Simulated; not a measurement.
# BH₅SSi: a few steps of dynamics

Aim: follow BH₅SSi for 30 steps with a Nosé-Hoover thermostat (1000 K) and see how far bonds stretch and how energy moves between motion and potential.

Method: BLYP/def2-SVP with D3(BJ) with three-body dispersion; program: unnamed code, Gaussian basis.

1 further run of the same task is left out (it didn't finish). Runs told in other sessions of the task aren't counted.

## (1) Structure used throughout

An earlier PBE0-D4 in a triple-zeta def2 set relaxation fixed the geometry.

8 atoms, charge 0, spin multiplicity 1.

Atoms are counted from 1 here; the program's logs count them from 0.

Bond lengths: Si1–B2 2.010 Å, Si1–H4 1.489 Å, Si1–H5 1.490 Å, Si1–H6 1.490 Å, B2–S3 1.763 Å, B2–H7 1.193 Å, S3–H8 1.347 Å. Angles: B2–Si1–H4 112.9°, B2–Si1–H5 109.7°, B2–Si1–H6 109.7°, H4–Si1–H5 108.4°, H4–Si1–H6 108.4°, H5–Si1–H6 107.6°, Si1–B2–S3 118.6°, Si1–B2–H7 122.0°, S3–B2–H7 119.5°, B2–S3–H8 100.4°.

## (2) The run

Contents of in.yaml:

```yaml
crystal:
  periodic: [false, false, false]
  atoms:
    - {symbol: Si, position_ang: [-0.624635, 0.864869, -0.680343]}
    - {symbol: B, position_ang: [0.524660, -0.267269, 0.518092]}
    - {symbol: S, position_ang: [0.364528, -2.020361, 0.429542]}
    - {symbol: H, position_ang: [-1.525842, 0.058541, -1.548517]}
    - {symbol: H, position_ang: [0.238992, 1.708620, -1.554077]}
    - {symbol: H, position_ang: [-1.462127, 1.780393, 0.145240]}
    - {symbol: H, position_ang: [1.305985, 0.212926, 1.281190]}
    - {symbol: H, position_ang: [1.270640, -2.394819, 1.353072]}
basis:
  gaussian: {orbitals: def2-SVP}
hamiltonian: {xc: {name: BLYP}, dispersion: d3bjatm}
md: {timestep: 0.5 fs, n_steps: 30, ensemble: nvt_nose_hoover, temperature: 1000, initial_velocities: maxwell_boltzmann, seed: 764}
```

Launch:

```bash
$ dft run in.yaml --threads 2 --pin off --events-out ev --progress --plain --max-ram 4352MiB
```

The program printed:

```text
Functional definition: BLYP
  name "BLYP"
  cite "Becke, Phys. Rev. A 38, 3098 (1988) doi:10.1103/PhysRevA.38.3098"
  cite "Lee, Yang & Parr, Phys. Rev. B 37, 785 (1988) doi:10.1103/PhysRevB.37.785"
  parameter beta = 0.0042
  parameter a = 0.04918
  parameter b = 0.132
  parameter c = 0.2533
  parameter d = 0.349
  exchange = b88_x(beta = beta)
  correlation = lyp_c(a = a, b = b, c = c, d = d)
845 factors; their error is unknown
mean field evaluation 1: about -19460.1102 eV, gradient 2.9e1 eV
mean field evaluation 2: about -19456.7240 eV, gradient 4.2e1 eV
mean field evaluation 4: about -19463.4859 eV, gradient 1.6e0 eV
mean field evaluation 8: about -19463.4940 eV, gradient 2.1e-2 eV
mean field evaluation 16: about -19463.4372 eV, gradient 4.2e-5 eV
mean field -19463.43720508 eV, -715.2681244952 hartree, gradient 4.2e-5 eV, S^2 0.000000; 0 other end points of the search recorded, 0 dependent functions left out
the calculation of the forces begins
reference -19463.43752901 eV, -715.2681363992 hartree; 20, 20 occupied and 55, 55 virtual orbitals, 845 factors
md step     0: t =     0.00 fs  T =  1000.0 K  F+E_penalty+E_count = -19463.79281047 eV  E_kin = 0.775560 eV  conserved = -19463.01725048 eV  (25 SCF iters)
these checks for a lower state are left out or cut short: starts, cluster_reference, orbital_swaps, neighbouring_geometries, increment
845 factors; their error is unknown
mean field -19463.42575438 eV, -715.2677036895 hartree, gradient 8.3e-6 eV, S^2 0.000000; 0 other end points of the search recorded, 0 dependent functions left out
the calculation of the forces begins
reference -19463.42607814 eV, -715.2677155876 hartree; 20, 20 occupied and 55, 55 virtual orbitals, 845 factors
md step     1: t =     0.50 fs  T =   985.7 K  F+E_penalty+E_count = -19463.78159882 eV  E_kin = 0.764485 eV  conserved = -19463.01711429 eV  (28 SCF iters, 3 dispersion substeps)
these checks for a lower state are left out or cut short: starts, cluster_reference, orbital_swaps, neighbouring_geometries, increment
845 factors; their error is unknown
mean field -19463.40953795 eV, -715.2671077468 hartree, gradient 8.1e-6 eV, S^2 0.000000; 0 other end points of the search recorded, 0 dependent functions left out
the calculation of the forces begins
reference -19463.40986159 eV, -715.2671196403 hartree; 20, 20 occupied and 55, 55 virtual orbitals, 845 factors
md step     2: t =     1.00 fs  T =   965.2 K  F+E_penalty+E_count = -19463.76557346 eV  E_kin = 0.748556 eV  conserved = -19463.01701774 eV  (28 SCF iters, 3 dispersion substeps)
[... from here on, the SCF cycles and remarks between the steps are left out ...]
md step     3: t =     1.50 fs  T =   940.3 K  F+E_penalty+E_count = -19463.74621384 eV  E_kin = 0.729236 eV  conserved = -19463.01698071 eV  (28 SCF iters, 3 dispersion substeps)
md step     4: t =     2.00 fs  T =   911.8 K  F+E_penalty+E_count = -19463.72415898 eV  E_kin = 0.707166 eV  conserved = -19463.01699988 eV  (28 SCF iters, 3 dispersion substeps)
md step     5: t =     2.50 fs  T =   879.6 K  F+E_penalty+E_count = -19463.69923840 eV  E_kin = 0.682199 eV  conserved = -19463.01705324 eV  (28 SCF iters, 3 dispersion substeps)
md step     6: t =     3.00 fs  T =   842.9 K  F+E_penalty+E_count = -19463.67079222 eV  E_kin = 0.653708 eV  conserved = -19463.01710882 eV  (28 SCF iters, 3 dispersion substeps)
md step     7: t =     3.50 fs  T =   800.8 K  F+E_penalty+E_count = -19463.63813873 eV  E_kin = 0.621041 eV  conserved = -19463.01713688 eV  (28 SCF iters, 3 dispersion substeps)
md step     8: t =     4.00 fs  T =   752.9 K  F+E_penalty+E_count = -19463.60100975 eV  E_kin = 0.583950 eV  conserved = -19463.01711945 eV  (28 SCF iters, 3 dispersion substeps)
md step     9: t =     4.50 fs  T =   699.9 K  F+E_penalty+E_count = -19463.55982015 eV  E_kin = 0.542853 eV  conserved = -19463.01705336 eV  (28 SCF iters, 3 dispersion substeps)
md step    10: t =     5.00 fs  T =   643.3 K  F+E_penalty+E_count = -19463.51572362 eV  E_kin = 0.498896 eV  conserved = -19463.01694602 eV  (28 SCF iters, 3 dispersion substeps)
md step    11: t =     5.50 fs  T =   585.2 K  F+E_penalty+E_count = -19463.47048974 eV  E_kin = 0.453831 eV  conserved = -19463.01681407 eV  (28 SCF iters, 3 dispersion substeps)
md step    12: t =     6.00 fs  T =   528.4 K  F+E_penalty+E_count = -19463.42625711 eV  E_kin = 0.409779 eV  conserved = -19463.01667688 eV  (27 SCF iters, 3 dispersion substeps)
md step    13: t =     6.50 fs  T =   475.7 K  F+E_penalty+E_count = -19463.38523819 eV  E_kin = 0.368932 eV  conserved = -19463.01655251 eV  (27 SCF iters, 3 dispersion substeps)
md step    14: t =     7.00 fs  T =   429.7 K  F+E_penalty+E_count = -19463.34943073 eV  E_kin = 0.333274 eV  conserved = -19463.01645594 eV  (29 SCF iters, 3 dispersion substeps)
md step    15: t =     7.50 fs  T =   392.4 K  F+E_penalty+E_count = -19463.32037397 eV  E_kin = 0.304331 eV  conserved = -19463.01639937 eV  (29 SCF iters, 3 dispersion substeps)
md step    16: t =     8.00 fs  T =   364.9 K  F+E_penalty+E_count = -19463.29896948 eV  E_kin = 0.282998 eV  conserved = -19463.01638850 eV  (28 SCF iters, 3 dispersion substeps)
md step    17: t =     8.50 fs  T =   347.4 K  F+E_penalty+E_count = -19463.28539308 eV  E_kin = 0.269454 eV  conserved = -19463.01642260 eV  (25 SCF iters, 3 dispersion substeps)
md step    18: t =     9.00 fs  T =   339.3 K  F+E_penalty+E_count = -19463.27910867 eV  E_kin = 0.263170 eV  conserved = -19463.01649472 eV  (28 SCF iters, 3 dispersion substeps)
md step    19: t =     9.50 fs  T =   339.2 K  F+E_penalty+E_count = -19463.27899079 eV  E_kin = 0.263038 eV  conserved = -19463.01659010 eV  (29 SCF iters, 3 dispersion substeps)
md step    20: t =    10.00 fs  T =   345.0 K  F+E_penalty+E_count = -19463.28355896 eV  E_kin = 0.267596 eV  conserved = -19463.01668954 eV  (28 SCF iters, 3 dispersion substeps)
md step    21: t =    10.50 fs  T =   355.0 K  F+E_penalty+E_count = -19463.29129078 eV  E_kin = 0.275349 eV  conserved = -19463.01677042 eV  (28 SCF iters, 3 dispersion substeps)
md step    22: t =    11.00 fs  T =   367.6 K  F+E_penalty+E_count = -19463.30096689 eV  E_kin = 0.285095 eV  conserved = -19463.01681405 eV  (28 SCF iters, 3 dispersion substeps)
md step    23: t =    11.50 fs  T =   381.9 K  F+E_penalty+E_count = -19463.31195588 eV  E_kin = 0.296213 eV  conserved = -19463.01681122 eV  (27 SCF iters, 3 dispersion substeps)
md step    24: t =    12.00 fs  T =   398.1 K  F+E_penalty+E_count = -19463.32434510 eV  E_kin = 0.308788 eV  conserved = -19463.01676745 eV  (27 SCF iters, 3 dispersion substeps)
md step    25: t =    12.50 fs  T =   417.1 K  F+E_penalty+E_count = -19463.33884314 eV  E_kin = 0.323506 eV  conserved = -19463.01670440 eV  (28 SCF iters, 3 dispersion substeps)
md step    26: t =    13.00 fs  T =   440.1 K  F+E_penalty+E_count = -19463.35644283 eV  E_kin = 0.341334 eV  conserved = -19463.01665231 eV  (27 SCF iters, 3 dispersion substeps)
md step    27: t =    13.50 fs  T =   468.1 K  F+E_penalty+E_count = -19463.37793745 eV  E_kin = 0.363032 eV  conserved = -19463.01664456 eV  (27 SCF iters, 3 dispersion substeps)
md step    28: t =    14.00 fs  T =   501.2 K  F+E_penalty+E_count = -19463.40343137 eV  E_kin = 0.388689 eV  conserved = -19463.01670060 eV  (27 SCF iters, 3 dispersion substeps)
md step    29: t =    14.50 fs  T =   538.2 K  F+E_penalty+E_count = -19463.43204246 eV  E_kin = 0.417426 eV  conserved = -19463.01682043 eV  (28 SCF iters, 3 dispersion substeps)
these checks for a lower state are left out or cut short: starts, cluster_reference, orbital_swaps, neighbouring_geometries, increment
845 factors; their error is unknown
mean field -19463.10120902 eV, -715.2557768676 hartree, gradient 9.7e-6 eV, S^2 0.000000; 0 other end points of the search recorded, 0 dependent functions left out
the calculation of the forces begins
reference -19463.10153539 eV, -715.2557888615 hartree; 20, 20 occupied and 55, 55 virtual orbitals, 845 factors
845 factors; their error is unknown
mean field evaluation 256: about -19463.1012 eV, gradient 1.4e-2 eV
mean field -19463.10120902 eV, -715.2557768676 hartree, gradient 9.6e-6 eV, S^2 0.000000; 1 other end points of the search recorded, 0 dependent functions left out
the calculation of the forces begins
reference -19463.10153539 eV, -715.2557888615 hartree; 20, 20 occupied and 55, 55 virtual orbitals, 845 factors
md step    30: t =    15.00 fs  T =   576.9 K  F+E_penalty+E_count = -19463.46191087 eV  E_kin = 0.447406 eV  conserved = -19463.01698165 eV  (25 SCF iters, 3 dispersion substeps)
Total energy: -19463.46223725 eV, -715.2690444103 hartree
Atom 0 at    -0.610850     0.807140    -0.678945 Å, force     0.148966     0.314813     0.393804 eV/Å
Atom 1 at     0.661923    -0.212909     0.505938 Å, force    -0.910464    -0.546220     0.191819 eV/Å
Atom 2 at     0.314342    -1.974717     0.427984 Å, force    -0.449784     0.148502    -1.283119 eV/Å
Atom 3 at    -1.308771    -0.056991    -1.666868 Å, force    -0.208295    -0.182175    -0.069923 eV/Å
Atom 4 at    -0.057731     1.964943    -1.436509 Å, force     0.197110     0.167614    -0.061232 eV/Å
Atom 5 at    -1.552174     1.374083     0.351514 Å, force    -0.254347     0.043438    -0.163263 eV/Å
Atom 6 at     1.170312     0.217254     1.495110 Å, force     0.795795     0.299875    -0.034280 eV/Å
Atom 7 at     1.316106    -2.559872     1.074615 Å, force     0.681019    -0.245847     1.026194 eV/Å
Dipole moment:     0.224830    -0.181779     0.122215 e Å
```

Run time: 33 s. Hardware: 2 threads of Arm Neoverse V1, shared host.

## (3) Frames and traces

One row in 2; energies are counted from the first frame:

| time (fs) | T (K) | potential (meV) | conserved (meV) | S3–H8 (Å) |
| --- | --- | --- | --- | --- |
| 0.0 | 1000 | 0.0 | 0.00 | 1.347 |
| 1.0 | 965 | 27.2 | 0.23 | 1.338 |
| 2.0 | 912 | 68.7 | 0.25 | 1.340 |
| 3.0 | 843 | 122.0 | 0.14 | 1.352 |
| 4.0 | 753 | 191.8 | 0.13 | 1.370 |
| 5.0 | 643 | 277.1 | 0.30 | 1.391 |
| 6.0 | 528 | 366.6 | 0.57 | 1.408 |
| 7.0 | 430 | 443.4 | 0.79 | 1.419 |
| 8.0 | 365 | 493.8 | 0.86 | 1.422 |
| 9.0 | 339 | 513.7 | 0.76 | 1.415 |
| 10.0 | 345 | 509.3 | 0.56 | 1.400 |
| 11.0 | 368 | 491.8 | 0.44 | 1.380 |
| 12.0 | 398 | 468.5 | 0.48 | 1.357 |
| 13.0 | 440 | 436.4 | 0.60 | 1.338 |
| 14.0 | 501 | 389.4 | 0.55 | 1.328 |
| 15.0 | 577 | 330.9 | 0.27 | 1.328 |

Positions (Å) and forces (eV/Å) at 15.0 fs:

```xyz
8

Si   -0.611    0.807   -0.679    0.149    0.315    0.394
B     0.662   -0.213    0.506   -0.910   -0.546    0.192
S     0.314   -1.975    0.428   -0.450    0.149   -1.283
H    -1.309   -0.057   -1.667   -0.208   -0.182   -0.070
H    -0.058    1.965   -1.437    0.197    0.168   -0.061
H    -1.552    1.374    0.352   -0.254    0.043   -0.163
H     1.170    0.217    1.495    0.796    0.300   -0.034
H     1.316   -2.560    1.075    0.681   -0.246    1.026
```

## (4) Outcome

```
                              quantity                          value
                                length             30 steps of 0.5 fs
     temperature, first and last frame                    1000, 577 K
              temperature, second half  mean 411 K, from 339 to 577 K
                swing of the potential                        514 meV
largest change of the conserved energy                       0.86 meV
                        range of S3–H8               1.326 to 1.422 Å
```

From 1000 K at the start the temperature swings between 339 and 1000 K: with 8 atoms it has no steady value yet; energy flows between kinetic and potential parts, and any thermostat adds or takes heat. The conserved energy moves by 0.86 meV, 0.2 % of the potential's swing, so the step is short enough for this stretch. S3–H8 swings most, by 0.10 Å; no bond breaks. A run of 15 fs gives no averages.
